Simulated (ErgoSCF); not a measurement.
**ClH (SMILES Cl) at UPBE/6-311G(d,p)**

Wanted: a single-point energy of ClH. 

Program for the calculation: ErgoSCF 3.8.

**The experiment to reproduce.**

NIST CCCBDB quotes, for the gas: dipole moment 1.08 D.

The session ends by setting its results against them.

### 1 The structure to begin with

ClH has 2 atoms, charge 0, and is taken as a singlet. As SMILES, `Cl`. The coordinates come from a PBE0-D4/def2-TZVP relaxation.

Bond lengths: Cl1–H2 1.279 Å.

### 2 The energy at UPBE/6-311G(d,p)

The input, run.inp:

```
set_nthreads("env")
charge = 0
tmpdir = "."
scf.force_unrestricted = 1
scf.convergence_threshold = 1e-06
spin_polarization = 0
scf.starting_guess_disturbance = 0.02
scf.max_number_of_iterations = 150
scf.output_mulliken_pop = 1
basis = "6-311Gss"
XC.type = "LMG"
molecule_inline Angstrom
Cl 0.546000 -0.178500 0.280800
H  -0.546000 0.178500 -0.280800
EOF
run "PBE"
```

Started as:

```console
ergo < run.inp
```

The program printed:

```text
INMA ERGO version 3.8
INMA  charge := 0
INMA  force_unrestricted := 1
INMA  convergence_threshold := 1e-06
INMA  spin_polarization := 0
INMA  starting_guess_disturbance := 0.02
INMA  max_number_of_iterations := 150
INMA  output_mulliken_pop := 1
INMA  basis := 6-311Gss
INMA Basis really set to 6-311Gss
INMA  type := LMG
INMA Cl (charge=17.0) 1.031790 -0.337316 0.530635
INMA H (charge=1.0) -1.031790 0.337316 -0.530635
INMA running PBE
INDF      This is a DFT calculation of type: PBE
INDF Weighted mixed functional:
INDF                      Pbex:    1.00000
INDF                      PBEC:    1.00000
INMA Running PBE
INSC SCF_general constructor, number of basis functions: 32
INSC Min internuclear distance:      2.41657 a.u.  =      1.27879 Angstrom
INSC Max internuclear distance:      2.41657 a.u.  =      1.27879 Angstrom
INSC Euclidean norm of overlap matrix =          3.75033411884  (acc 1.49e-08)
INSC Euclidean norm of invCholFactor after truncation =          6.14808873071
INSC Beginning of SCF cycle 1
INDF Grid for charge 17: 71 radial points, 7906 total, r=9.159626
INDF Grid for charge 1: 45 radial points, 3378 total, r=9.428111
INDF Generating LMG grid Radint = 5e-09 AngInt: [ 6 29 ]
INDF Grid pruned from 11284 to 11259 grid points.
INDF Electrons:  17.9050251  -0.005:  U-xc energy -18.177783 (serial)
INSC nuclearEnergy, energy_2el, energy = 7.034777, 107.728563, -286.625226
INSC Energy   1 =       -286.62522609980
INSC maxabs FDS-SDF (alpha) is     18.7
INSC maxabs FDS-SDF (beta ) is     18.8
INDE PURIFICATION CONVERGED after 37 iterations
INDE E(LUMO) - E(HOMO) >=          1.54332466848 =         41.99600385765 eV
INDE E(LUMO) - E(HOMO) <=          1.72176029139 =         46.85148453602 eV
INDE PURIFICATION CONVERGED after 37 iterations
INDE E(LUMO) - E(HOMO) >=          1.54443877725 =         42.02632030179 eV
INDE E(LUMO) - E(HOMO) <=          1.72632855616 =         46.97579335355 eV
INSC <S2>_exact =   0.000, <S2> =          0.00000134547
INSC Beginning of SCF cycle 2
INDF Electrons:  18.0000043   2e-07:  U-xc energy -32.477649 (serial)
INSC nuclearEnergy, energy_2el, energy = 7.034777, 226.876581, -451.670858
INSC Energy   2 =       -451.67085793559
INSC maxabs FDS-SDF (alpha) is     1.62
INSC maxabs FDS-SDF (beta ) is     1.62
INSC using DIIS to get combined Fock matrix, number of iters used for DIIS:  2
INDE PURIFICATION CONVERGED after 56 iterations
INDE E(LUMO) - E(HOMO) >=          0.02267034213 =          0.61689143909 eV
INDE E(LUMO) - E(HOMO) <=          0.02529095144 =          0.68820185158 eV
INDE PURIFICATION CONVERGED after 56 iterations
INDE E(LUMO) - E(HOMO) >=          0.02272059203 =          0.61825880830 eV
INDE E(LUMO) - E(HOMO) <=          0.02532779872 =          0.68920451695 eV
INSC <S2>_exact =   0.000, <S2> =          0.00000029585
INSC Beginning of SCF cycle 3
INDF Electrons:  18.0000039   2e-07:  U-xc energy -25.760640 (serial)
INSC nuclearEnergy, energy_2el, energy = 7.034777, 145.097094, -453.825846
INSC Energy   3 =       -453.82584619986  ( diff     -2.154988264270344 )
INSC maxabs FDS-SDF (alpha) is    0.953
INSC maxabs FDS-SDF (beta ) is    0.953
INSC using DIIS to get combined Fock matrix, number of iters used for DIIS:  3
INDE PURIFICATION CONVERGED after 42 iterations
INDE E(LUMO) - E(HOMO) >=          0.47681213584 =         12.97471925702 eV
INDE E(LUMO) - E(HOMO) <=          0.59101150023 =         16.08224228541 eV
INDE PURIFICATION CONVERGED after 42 iterations
INDE E(LUMO) - E(HOMO) >=          0.47678955720 =         12.97410486116 eV
INDE E(LUMO) - E(HOMO) <=          0.59099650845 =         16.08183433832 eV
INSC <S2>_exact =   0.000, <S2> =          0.00000000513
INSC Beginning of SCF cycle 4
INDF Electrons:  17.9999959  -2e-07:  U-xc energy -28.646023 (serial)
INSC nuclearEnergy, energy_2el, energy = 7.034777, 186.400746, -460.466346
INSC Energy   4 =       -460.46634610480  ( diff     -6.640499904936974 )
INSC maxabs FDS-SDF (alpha) is    0.136
INSC maxabs FDS-SDF (beta ) is    0.136
INSC using DIIS to get combined Fock matrix, number of iters used for DIIS:  4
INDE PURIFICATION CONVERGED after 44 iterations
INDE E(LUMO) - E(HOMO) >=          0.23312147670 =          6.34355857495 eV
INDE E(LUMO) - E(HOMO) <=          0.27212273311 =          7.40483683228 eV
INDE PURIFICATION CONVERGED after 44 iterations
INDE E(LUMO) - E(HOMO) >=          0.23311943425 =          6.34350299726 eV
INDE E(LUMO) - E(HOMO) <=          0.27211793767 =          7.40470634175 eV
INSC <S2>_exact =   0.000, <S2> =          0.00000000007
INSC Beginning of SCF cycle 5
INDF Electrons:  17.9999997  -2e-08:  U-xc energy -28.353106 (serial)
INSC nuclearEnergy, energy_2el, energy = 7.034777, 181.213533, -460.602830
INSC Energy   5 =       -460.60282957317  ( diff     -0.136483468371296 )
INSC maxabs FDS-SDF (alpha) is   0.0669
INSC maxabs FDS-SDF (beta ) is   0.0669
INSC using DIIS to get combined Fock matrix, number of iters used for DIIS:  5
INDE PURIFICATION CONVERGED after 45 iterations
INDE E(LUMO) - E(HOMO) >=          0.27041866509 =          7.35846677900 eV
INDE E(LUMO) - E(HOMO) <=          0.30688311222 =          8.35071493899 eV
INDE PURIFICATION CONVERGED after 45 iterations
INDE E(LUMO) - E(HOMO) >=          0.27041777597 =          7.35844258480 eV
INDE E(LUMO) - E(HOMO) <=          0.30688251387 =          8.35069865685 eV
INSC <S2>_exact =   0.000, <S2> =          0.00000000002
INSC Beginning of SCF cycle 6
INDF Electrons:  17.9999983  -9e-08:  U-xc energy -28.373483 (serial)
INSC nuclearEnergy, energy_2el, energy = 7.034777, 182.074185, -460.622811
INSC Energy   6 =       -460.62281090755  ( diff     -0.019981334379395 )
INSC maxabs FDS-SDF (alpha) is   0.0129
INSC maxabs FDS-SDF (beta ) is   0.0129
INSC using DIIS to get combined Fock matrix, number of iters used for DIIS:  6
INDE PURIFICATION CONVERGED after 43 iterations
INDE E(LUMO) - E(HOMO) >=          0.26688380567 =          7.26227835352 eV
INDE E(LUMO) - E(HOMO) <=          0.29103445333 =          7.91945095817 eV
INDE PURIFICATION CONVERGED after 43 iterations
INDE E(LUMO) - E(HOMO) >=          0.26688339469 =          7.26226717031 eV
INDE E(LUMO) - E(HOMO) <=          0.29103413664 =          7.91944234073 eV
INSC <S2>_exact =   0.000, <S2> =          0.00000000000
INSC Beginning of SCF cycle 7
INDF Electrons:  17.9999984  -9e-08:  U-xc energy -28.385359 (serial)
INSC nuclearEnergy, energy_2el, energy = 7.034777, 182.190253, -460.624090
INSC Energy   7 =       -460.62409015760  ( diff     -0.001279250054267 )
INSC maxabs FDS-SDF (alpha) is  0.00227
INSC maxabs FDS-SDF (beta ) is  0.00227
INSC using DIIS to get combined Fock matrix, number of iters used for DIIS:  7
INDE PURIFICATION CONVERGED after 43 iterations
INDE E(LUMO) - E(HOMO) >=          0.26302201888 =          7.15719378117 eV
INDE E(LUMO) - E(HOMO) <=          0.29365343561 =          7.99071709706 eV
INDE PURIFICATION CONVERGED after 43 iterations
INDE E(LUMO) - E(HOMO) >=          0.26302192739 =          7.15719129159 eV
INDE E(LUMO) - E(HOMO) <=          0.29365341637 =          7.99071657354 eV
INSC <S2>_exact =   0.000, <S2> =          0.00000000000
INSC Beginning of SCF cycle 8
INDF Electrons:  17.9999984  -9e-08:  U-xc energy -28.381079 (serial)
INSC nuclearEnergy, energy_2el, energy = 7.034777, 182.128117, -460.624132
INSC Energy   8 =       -460.62413237927  ( diff     -0.000042221663080 )
INSC maxabs FDS-SDF (alpha) is 0.000792
INSC maxabs FDS-SDF (beta ) is 0.000792
INSC using DIIS to get combined Fock matrix, number of iters used for DIIS:  8
INDE PURIFICATION CONVERGED after 43 iterations
INDE E(LUMO) - E(HOMO) >=          0.26452660167 =          7.19813556469 eV
INDE E(LUMO) - E(HOMO) <=          0.29464342281 =          8.01765602115 eV
INDE PURIFICATION CONVERGED after 43 iterations
INDE E(LUMO) - E(HOMO) >=          0.26452661095 =          7.19813581737 eV
INDE E(LUMO) - E(HOMO) <=          0.29464343346 =          8.01765631112 eV
INSC <S2>_exact =   0.000, <S2> =          0.00000000000
INSC Beginning of SCF cycle 9
INDF Electrons:  17.9999984  -9e-08:  U-xc energy -28.378470 (serial)
INSC nuclearEnergy, energy_2el, energy = 7.034777, 182.092617, -460.624138
INSC Energy   9 =       -460.62413818888  ( diff     -0.000005809609888 )
INSC maxabs FDS-SDF (alpha) is 6.86e-05
INSC maxabs FDS-SDF (beta ) is 6.86e-05
INSC using DIIS to get combined Fock matrix, number of iters used for DIIS:  9
INDE PURIFICATION CONVERGED after 43 iterations
INDE E(LUMO) - E(HOMO) >=          0.26452537051 =          7.19810206326 eV
INDE E(LUMO) - E(HOMO) <=          0.29467381574 =          8.01848305491 eV
INDE PURIFICATION CONVERGED after 43 iterations
INDE E(LUMO) - E(HOMO) >=          0.26452537003 =          7.19810205021 eV
INDE E(LUMO) - E(HOMO) <=          0.29467381637 =          8.01848307206 eV
INSC <S2>_exact =   0.000, <S2> =         -0.00000000000
INSC Beginning of SCF cycle 10
INDF Electrons:  17.9999984  -9e-08:  U-xc energy -28.378576 (serial)
INSC nuclearEnergy, energy_2el, energy = 7.034777, 182.093713, -460.624138
INSC Energy  10 =       -460.62413822187  ( diff     -0.000000032997832 )
INSC maxabs FDS-SDF (alpha) is 1.61e-05
INSC maxabs FDS-SDF (beta ) is 1.61e-05
INSC using DIIS to get combined Fock matrix, number of iters used for DIIS: 10
INDE PURIFICATION CONVERGED after 43 iterations
INDE E(LUMO) - E(HOMO) >=          0.26451416253 =          7.19779707868 eV
INDE E(LUMO) - E(HOMO) <=          0.29470956789 =          8.01945592059 eV
INDE PURIFICATION CONVERGED after 43 iterations
INDE E(LUMO) - E(HOMO) >=          0.26451416272 =          7.19779708373 eV
INDE E(LUMO) - E(HOMO) <=          0.29470956812 =          8.01945592679 eV
INSC <S2>_exact =   0.000, <S2> =          0.00000000000
INSC Beginning of SCF cycle 11
INDF Electrons:  17.9999984  -9e-08:  U-xc energy -28.378520 (serial)
INSC nuclearEnergy, energy_2el, energy = 7.034777, 182.092965, -460.624138
INSC Energy  11 =       -460.62413822473  ( diff     -0.000000002856609 )
INSC maxabs FDS-SDF (alpha) is 5.35e-07
INSC maxabs FDS-SDF (beta ) is 5.35e-07
RESC CONVERGED after  11 iterations.
RESC FINAL ENERGY:       -460.62413822473
RESC FINAL <S2> =          0.00000000000
TISC Main SCF loop took      2.51 usr cpu s       0.16 sys cpu s       2.68 wall s
INSC SCF: dipole_moment_x [atomic units] =      -0.47680628
INSC SCF: dipole_moment_y [atomic units] =       0.15587881
INSC SCF: dipole_moment_z [atomic units] =      -0.24521780
INSC Sum of Mulliken charges (electrons):      18.0000000
INSC Mulliken charge of atom 0 =      -0.1827754
INSC Mulliken charge of atom 1 =       0.1827754
INSC Sum of Mulliken atomic charges:       0.0000000
INSC Mulliken spin density of atom 0 =      -0.0000000
INSC Mulliken spin density of atom 1 =       0.0000000
INSC Sum of Mulliken atomic spin densities:       0.0000000
```

Wall time 3.6 s (1 thread of Intel Xeon at 2.50GHz (Skylake/Cascade Lake), shared host).

### 3 Outcome

Level: UPBE/6-311G**.

| quantity | value |
| --- | --- |
| total energy | -460.62414 Eh |
| dipole moment | 1.42 D |

Experiment gives 1.08 D for the dipole moment (NIST CCCBDB), so the computed value is 0.34 D (31 %) too high.
